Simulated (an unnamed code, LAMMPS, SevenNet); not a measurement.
**Ladder of methods for the equilibrium lattice constant a of rock-salt NaBr**

Reference value: 5.926 Å (measured, low temperature, zero-point motion not removed; as tabulated in Doll and Stoll (1998), arXiv:cond-mat/9801031).

```
level (code)                                  value (Å)  difference (%)
--------------------------------------------  ---------  --------------
ionic model catlow1977 (shell model, LAMMPS)      5.882           -0.74
SevenNet-l3i5                                     6.040           +1.92
LDA (unnamed code)                                      5.785           -2.38
PBE (unnamed code)                                      6.036           +1.86
PBE-D3(BJ) (unnamed code)                               5.898           -0.47
r²SCAN-D4 (unnamed code)                                5.924           -0.03
PBE0 (unnamed code)                                     5.987           +1.03
```

Leaving aside ionic model catlow1977 (such potentials are often fitted to it): Once the reference is moved by up to 0.33 % (a margin picked here for doubts on the reference and the settings, and for temperature and zero-point motion) and values within 0.10 % count as equal, the nearest can be r²SCAN-D4 (-0.03 %) or PBE-D3(BJ) (-0.47 %). By the same margin the farthest can be LDA (-2.38 %), SevenNet-l3i5 (+1.92 %) or PBE (+1.86 %).

The measured value isn't corrected to a static lattice, so vibrations enter the comparison. A static lattice is as a rule a little smaller than the measured one.  Cutoffs and k meshes differ between the levels. The unnamed code's density-functional and Hartree–Fock values are scalar-relativistic unless marked +SOC, with PAW data made under PBE.

Empirical potentials (ionic model catlow1977) are fitted to chosen data: where that held the value shown, agreement is built in, and what lay outside the fit can be far off. Machine-learned potentials (SevenNet-l3i5) are trained on DFT data: a solid inside that data is no test of them.

Differences are worked out from the printed values.

The unnamed code is an electronic-structure program.
